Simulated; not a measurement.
**AlBH2 (triplet): wave-function methods side by side, cc-pVDZ**

How much of the correlation energy of AlBH2 (triplet) does each wave-function method recover here?

The runs use an electronic-structure code, Gaussian basis; cc-pVDZ, core rule «outside noble gas», up to 6 orbitals frozen.

To be run: UHF; CCSD(T) on ROHF; CCSD(T) on UHF; BCCD(T) on ROHF; CISD; CCSDT(Q) on ROHF; CCSDT(Q) on UHF; CCSDTQ on ROHF; CCSDTQ on UHF; CASSCF and MRCISD+Q, 8 electrons in 10 orbitals; CASSCF and NEVPT4(SD), 8 electrons in 10 orbitals; CASSCF and NEVPT2, 8 electrons in 10 orbitals.

9 further runs of the same task are left out: 3 for a known fault of the program, 6 set aside as unsound or not needed.

## (1) What is computed

The geometry is a PBE0/def2-TZVP stationary point (not a proven minimum).

4 atoms, charge 0, spin multiplicity 3.

Atoms are counted from 1 here; the program's logs count them from 0.

Bond lengths: B1–Al2 1.909 Å, B1–H3 1.183 Å, Al2–H4 1.571 Å. Angles: Al2–B1–H3 180.0°, B1–Al2–H4 180.0°.

In the tables R marks a restricted open-shell determinant and U an unrestricted one; 'valence' is the active space of 8 electrons in 10 orbitals; energies count from the table's Hartree-Fock row.

## (2) UHF

in.yaml

```yaml
crystal:
  periodic: [false, false, false]
  atoms:
    - {symbol: B, position_ang: [0.000000, 0.000000, 1.051329]}
    - {symbol: Al, position_ang: [0.000000, 0.000000, -0.857484]}
    - {symbol: H, position_ang: [0.000000, 0.000000, 2.234417]}
    - {symbol: H, position_ang: [0.000000, 0.000000, -2.428262]}
basis:
  gaussian: {orbitals: cc-pVDZ}
magnetization: {spin_polarized: true, initial_magnetization: 2}
hamiltonian: {xc: hf}
output: {orbitals: {seedname: orbitals}}
```

The run is started by

```bash
dft run in.yaml --threads 1 --pin off --events-out ev --progress --plain --max-ram 2816MiB --backend cpu
```

Log:

```text
Functional definition: HF
  name "HF"
  cite "Fock, Z. Phys. 61, 126 (1930) doi:10.1007/BF01340294"
  parent pbe
  exchange = exact_x
  correlation = 0
401 factors; integrals over basis functions are off by at most 9.7e-4 eV
mean field evaluation 1: about -7282.0812 eV, gradient 9.2e0 eV
mean field evaluation 2: about -7282.1256 eV, gradient 9.2e0 eV
mean field evaluation 4: about -7283.1722 eV, gradient 1.1e0 eV
mean field evaluation 8: about -7283.1939 eV, gradient 1.3e-3 eV
mean field -7283.19394057 eV, -267.6524405899 hartree, gradient 2.5e-5 eV, S^2 2.014330; 0 other end points of the search recorded, 0 dependent functions left out
reference -7283.19394057 eV, -267.6524405899 hartree; 11, 9 occupied and 31, 33 virtual orbitals, 401 factors
Total energy: -7283.19394057 eV, -267.6524405899 hartree
```

It took 1.6 s on 1 thread of AMD EPYC 7R13, shared host.

From the report: ⟨S²⟩ of the determinant 2.014 (pure triplet: 2.00).

## (3) CCSD(T) on ROHF

Edit in.yaml of step 2 so:

```diff
@@ -9,4 +9,4 @@
   gaussian: {orbitals: cc-pVDZ}
-magnetization: {spin_polarized: true, initial_magnetization: 2}
-hamiltonian: {xc: hf}
-output: {orbitals: {seedname: orbitals}}
+magnetization: {spin_polarized: false, initial_magnetization: 2}
+correlation: {method: ccsd_t, electrons: outside_noble_gas}
+output: {forces: true}
```

Launched as before.

Log (excerpt; [...] marks lines left out):

```text
Functional definition: HF
  name "HF"
  cite "Fock, Z. Phys. 61, 126 (1930) doi:10.1007/BF01340294"
  parent pbe
[...]
401 factors; integrals over basis functions are off by at most 9.7e-4 eV
[...]
mean field -7283.10665648 eV, -267.6492329585 hartree, gradient 2.1e-6 eV, S^2 2.000000; 2 other end points of the search recorded, 0 dependent functions left out
[...]
determinant -7283.10665648 eV, -267.6492329585 hartree, with singles and doubles -7287.22723050 eV, -267.8006612609 hartree
determinant -7280.24862544 eV, -267.5442022553 hartree, with singles and doubles -7284.21517028 eV, -267.6899700895 hartree
determinant -7279.92243357 eV, -267.5322149249 hartree, with singles and doubles -7284.04276160 eV, -267.6836341872 hartree
6 core orbitals not correlated: weight in the atoms' cores, before any rotation towards them, 1.000 or more for the frozen orbitals, at most 0.000 for the correlated occupied ones
reference -7283.10665648 eV, -267.6492329585 hartree; 5, 3 occupied and 31, 33 virtual orbitals, 401 factors
second order -3.25861299 eV of doubles, -0.04425323 eV of singles
cycle   1  -4.12063422 eV  change   -6.0e-5 eV  update   3.1e-4
[...]
cycle   8  -4.12067350 eV  change    1.1e-6 eV  update   4.0e-7
perturbative correction -0.13202415 eV, -0.0048517980 hartree
[...]
Total energy: -7287.35935412 eV, -267.8055167145 hartree
Atom 0 at     0.000000     0.000000     1.051329 Å, force    -0.000000     0.000000     0.080996 eV/Å
Atom 1 at     0.000000     0.000000    -0.857484 Å, force     0.000000    -0.000000    -0.405809 eV/Å
Atom 2 at     0.000000     0.000000     2.234417 Å, force    -0.000000     0.000000     0.393580 eV/Å
Atom 3 at     0.000000     0.000000    -2.428262 Å, force    -0.000000     0.000000    -0.068766 eV/Å
Dipole moment:     0.000000     0.000000    -0.326001 e Å
```

It took 2.2 s on 1 thread of AMD EPYC 7R13, shared host.

From the report: correlation -4.2527 eV; T1 0.021; largest double amplitude 0.08.

## (4) CCSD(T) on UHF

Edit in.yaml of step 3 so:

```diff
@@ -9,3 +9,3 @@
   gaussian: {orbitals: cc-pVDZ}
-magnetization: {spin_polarized: false, initial_magnetization: 2}
+magnetization: {spin_polarized: true, initial_magnetization: 2}
 correlation: {method: ccsd_t, electrons: outside_noble_gas}
```

Same command.

Log (excerpt; [...] marks lines left out):

```text
Functional definition: HF
  name "HF"
  cite "Fock, Z. Phys. 61, 126 (1930) doi:10.1007/BF01340294"
  parent pbe
[...]
401 factors; integrals over basis functions are off by at most 9.7e-4 eV
[...]
mean field -7283.19394057 eV, -267.6524405899 hartree, gradient 3.9e-6 eV, S^2 2.014330; 2 other end points of the search recorded, 0 dependent functions left out
determinant -7283.19394057 eV, -267.6524405899 hartree, with singles and doubles -7287.22928706 eV, -267.8007368381 hartree
determinant -7280.44529558 eV, -267.5514297495 hartree, with singles and doubles -7284.21878743 eV, -267.6901030171 hartree
determinant -7280.05495084 eV, -267.5370848448 hartree, with singles and doubles -7284.04694537 eV, -267.6837879380 hartree
6 core orbitals not correlated: weight in the atoms' cores, before any rotation towards them, 1.000 or more for the frozen orbitals, at most 0.000 for the correlated occupied ones
reference -7283.19394057 eV, -267.6524405899 hartree; 5, 3 occupied and 31, 33 virtual orbitals, 401 factors
second order -3.21066896 eV of doubles, -0.00000000 eV of singles
cycle   1  -4.03541114 eV  change   -6.5e-5 eV  update   3.3e-4
[...]
cycle   8  -4.03546597 eV  change    1.2e-6 eV  update   4.2e-7
perturbative correction -0.12994539 eV, -0.0047754050 hartree
[...]
Total energy: -7287.35935194 eV, -267.8055166341 hartree
Atom 0 at     0.000000     0.000000     1.051329 Å, force    -0.000000     0.000000     0.080335 eV/Å
Atom 1 at     0.000000     0.000000    -0.857484 Å, force    -0.000000    -0.000000    -0.404463 eV/Å
Atom 2 at     0.000000     0.000000     2.234417 Å, force     0.000000    -0.000000     0.393519 eV/Å
Atom 3 at     0.000000     0.000000    -2.428262 Å, force     0.000000     0.000000    -0.069390 eV/Å
Dipole moment:     0.000000     0.000000    -0.326400 e Å
```

Wall time 2.1 s (1 thread of AMD EPYC 7R13, shared host).

From the report: ⟨S²⟩ of the determinant 2.014 (pure triplet: 2.00); correlation -4.1654 eV; T1 0.017; largest double amplitude 0.08.

## (5) BCCD(T) on ROHF

Edit in.yaml of step 4 so:

```diff
@@ -9,4 +9,3 @@
   gaussian: {orbitals: cc-pVDZ}
-magnetization: {spin_polarized: true, initial_magnetization: 2}
-correlation: {method: ccsd_t, electrons: outside_noble_gas}
-output: {forces: true}
+magnetization: {spin_polarized: false, initial_magnetization: 2}
+correlation: {method: bccd_t, electrons: outside_noble_gas}
```

The command is unchanged.

Log (excerpt; [...] marks lines left out):

```text
Functional definition: HF
  name "HF"
  cite "Fock, Z. Phys. 61, 126 (1930) doi:10.1007/BF01340294"
  parent pbe
[...]
401 factors; integrals over basis functions are off by at most 9.7e-4 eV
[...]
mean field -7283.10665648 eV, -267.6492329585 hartree, gradient 2.1e-6 eV, S^2 2.000000; 2 other end points of the search recorded, 0 dependent functions left out
[...]
determinant -7283.10665648 eV, -267.6492329585 hartree, with singles and doubles -7287.22723050 eV, -267.8006612609 hartree
determinant -7280.24862544 eV, -267.5442022553 hartree, with singles and doubles -7284.21517028 eV, -267.6899700895 hartree
determinant -7279.92243357 eV, -267.5322149249 hartree, with singles and doubles -7284.04276160 eV, -267.6836341872 hartree
6 core orbitals not correlated: weight in the atoms' cores, before any rotation towards them, 1.000 or more for the frozen orbitals, at most 0.000 for the correlated occupied ones
reference -7283.10665648 eV, -267.6492329585 hartree; 5, 3 occupied and 31, 33 virtual orbitals, 401 factors
second order -3.25861299 eV of doubles, -0.04425323 eV of singles
cycle   1  -4.11712628 eV  change    3.4e-3 eV  update   3.9e-3
[...]
cycle   8  -4.11567677 eV  change   -1.8e-7 eV  update   5.2e-6
perturbative correction -0.13655540 eV, -0.0050183184 hartree
Total energy: -7287.35888865 eV, -267.8054996085 hartree
```

It took 1.5 s on 1 thread of AMD EPYC 7R13, shared host.

From the report: correlation -4.2522 eV; largest double amplitude 0.08.

## (6) CISD

Edit in.yaml of step 5 so:

```diff
@@ -10,2 +10,2 @@
 magnetization: {spin_polarized: false, initial_magnetization: 2}
-correlation: {method: bccd_t, electrons: outside_noble_gas}
+correlation: {active_space: {ras: {orbitals: [3, 2, 31], electrons: 8, max_holes: 2, max_particles: 2}, fixed_orbitals: true}}
```

Same command.

Log:

```text
Functional definition: HF
  name "HF"
  cite "Fock, Z. Phys. 61, 126 (1930) doi:10.1007/BF01340294"
  parent pbe
  exchange = exact_x
  correlation = 0
401 factors; integrals over basis functions are off by at most 9.7e-4 eV
mean field evaluation 1: about -7282.1610 eV, gradient 1.1e1 eV
mean field evaluation 2: about -7282.1982 eV, gradient 1.1e1 eV
mean field evaluation 4: about -7283.0872 eV, gradient 1.7e0 eV
mean field evaluation 8: about -7283.1067 eV, gradient 4.1e-4 eV
mean field -7283.10665648 eV, -267.6492329585 hartree, gradient 2.1e-6 eV, S^2 2.000000; 0 other end points of the search recorded, 0 dependent functions left out
reference -7283.10665648 eV, -267.6492329585 hartree; 11, 9 occupied and 31, 33 virtual orbitals, 401 factors
state -7287.00407564 eV, -267.7924604710 hartree
Total energy: -7287.00407564 eV, -267.7924604710 hartree
```

Wall time 1.1 s (1 thread of AMD EPYC 7R13, shared host).

From the report: 21,182 determinants.

## (7) CCSDT(Q) on ROHF

Edit in.yaml of step 6 so:

```diff
@@ -10,2 +10,2 @@
 magnetization: {spin_polarized: false, initial_magnetization: 2}
-correlation: {active_space: {ras: {orbitals: [3, 2, 31], electrons: 8, max_holes: 2, max_particles: 2}, fixed_orbitals: true}}
+correlation: {method: ccsdt_q, electrons: outside_noble_gas}
```

The command is unchanged.

Log (excerpt; [...] marks lines left out):

```text
Functional definition: HF
  name "HF"
  cite "Fock, Z. Phys. 61, 126 (1930) doi:10.1007/BF01340294"
  parent pbe
[...]
743 factors; integrals over basis functions are off by at most 1.7e-7 eV
[...]
mean field -7283.10669029 eV, -267.6492342010 hartree, gradient 1.0e-6 eV, S^2 2.000000; 2 other end points of the search recorded, 0 dependent functions left out
[...]
determinant -7283.10669029 eV, -267.6492342010 hartree, with singles and doubles -7287.22725879 eV, -267.8006623003 hartree
determinant -7280.24865841 eV, -267.5442034666 hartree, with singles and doubles -7284.21519945 eV, -267.6899711614 hartree
determinant -7279.92247338 eV, -267.5322163882 hartree, with singles and doubles -7284.04280090 eV, -267.6836356315 hartree
6 core orbitals not correlated: weight in the atoms' cores, before any rotation towards them, 1.000 or more for the frozen orbitals, at most 0.000 for the correlated occupied ones
reference -7283.10669029 eV, -267.6492342010 hartree; 5, 3 occupied and 31, 33 virtual orbitals, 743 factors
second order -3.25862954 eV of doubles, -0.04425277 eV of singles
cycle   1  -3.89062010 eV  change   -5.9e-1 eV  update   7.3e-2
[...]
cycle  16  -4.28810669 eV  change    5.2e-7 eV  update   4.5e-7
perturbative correction -0.00796683 eV, -0.0002927757 hartree
Total energy: -7287.40276381 eV, -267.8071119908 hartree
```

Wall time 9.5 s (1 thread of AMD EPYC 7R13, shared host); peak memory 0.27 GiB.

From the report: correlation -4.2961 eV; T1 0.022; largest double amplitude 0.10.

## (8) CCSDT(Q) on UHF

Edit in.yaml of step 7 so:

```diff
@@ -9,3 +9,3 @@
   gaussian: {orbitals: cc-pVDZ}
-magnetization: {spin_polarized: false, initial_magnetization: 2}
+magnetization: {spin_polarized: true, initial_magnetization: 2}
 correlation: {method: ccsdt_q, electrons: outside_noble_gas}
```

Launched as before.

Log (excerpt; [...] marks lines left out):

```text
Functional definition: HF
  name "HF"
  cite "Fock, Z. Phys. 61, 126 (1930) doi:10.1007/BF01340294"
  parent pbe
[...]
743 factors; integrals over basis functions are off by at most 1.7e-7 eV
[...]
mean field -7283.19397366 eV, -267.6524418058 hartree, gradient 3.0e-6 eV, S^2 2.014330; 2 other end points of the search recorded, 0 dependent functions left out
determinant -7283.19397366 eV, -267.6524418058 hartree, with singles and doubles -7287.22931540 eV, -267.8007378797 hartree
determinant -7280.44532870 eV, -267.5514309668 hartree, with singles and doubles -7284.21881502 eV, -267.6901040312 hartree
determinant -7280.05499031 eV, -267.5370862954 hartree, with singles and doubles -7284.04698486 eV, -267.6837893892 hartree
6 core orbitals not correlated: weight in the atoms' cores, before any rotation towards them, 1.000 or more for the frozen orbitals, at most 0.000 for the correlated occupied ones
reference -7283.19397366 eV, -267.6524418058 hartree; 5, 3 occupied and 31, 33 virtual orbitals, 743 factors
second order -3.21068568 eV of doubles, -0.00000000 eV of singles
cycle   1  -3.79582761 eV  change   -5.9e-1 eV  update   7.3e-2
[...]
cycle  16  -4.20121359 eV  change    6.4e-7 eV  update   5.1e-7
perturbative correction -0.00817688 eV, -0.0003004947 hartree
Total energy: -7287.40336413 eV, -267.8071340523 hartree
```

Wall time 8.5 s (1 thread of AMD EPYC 7R13, shared host).

From the report: ⟨S²⟩ of the determinant 2.014 (pure triplet: 2.00); correlation -4.2094 eV; T1 0.019; largest double amplitude 0.10.

(Part 1 of 2 ends here.)
